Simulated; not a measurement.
GaSb (zinc blende, F-43m), plane-wave PAW r²SCAN, all energies at zero smearing, with the estimated change up to a 700 eV cutoff added, with one set of potentials and settings (totals compare only within such a set). Cell of 2 atoms (1 Ga, 1 Sb): -10289.936 eV.

| element | reference phase | E (eV/atom) |
|---|---|---|
| Ga | Cmce, 4 atoms in the cell | -3790.2722 |
| Sb | R-3m, 2 atoms in the cell | -6499.1983 |

Formation energy per atom, worked out: (-10289.936 − 1×(-3790.2722) − 1×(-6499.1983))/2 = -0.233 eV/atom (-22 kJ per mol of atoms), at 0 K, without zero-point energy or fitted corrections.

Measured, for comparison: ΔH_f (eV/atom) -0.22 [room temperature; 298 K; as given in Yubo Zhang, Daniil A. Kitchaev, Julia Yang et al., npj Computational Materials (2018), doi:10.1038/s41524-018-0065-z] against -0.23. The calculation is for a static lattice.

The cell was relaxed with r²SCAN under the symmetry of its start; of distortions, only those at the zone centre were tested. The references are the lowest solids computed at this level, not always the standard phases. Spin–orbit coupling is left out wherever it is not named.

Potentials: the earlier of the program's two PAW sets. The files were generated under PBE; for other functionals the program regenerates the frozen cores, and for LDA and PBEsol the local potential too.
